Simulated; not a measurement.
In PBE (plane waves, PAW), CoSi₂ in the fluorite or antifluorite type structure (Fm-3m) relaxes to a = 5.360 Å. Co has 8 nearest neighbours from 2.32 Å (cubic). Against the elements it lies at -0.47 eV/atom, with no fitted shifts.

Electronic character: metallic (no gap).

Measured, for comparison: a (Å) 5.365 [room temperature; as given in Ganesh Hegde, R. Chris Bowen, Applied Physics Letters (2014), arXiv:1405.1317] against 5.360; ΔH_f (eV/atom) -0.36 [room temperature; 298 K; as given in Amanda Wang, Ryan Kingsbury, Matthew McDermott et al., Scientific Reports (2021), doi:10.1038/s41598-021-94550-5] against -0.47. The calculation is for a static lattice.

Symmetry was held in the PBE relaxation. The run is not spin-polarised. The references are the lowest solids computed at this level, not always the standard phases.

Potentials: the later of the program's two PAW sets.
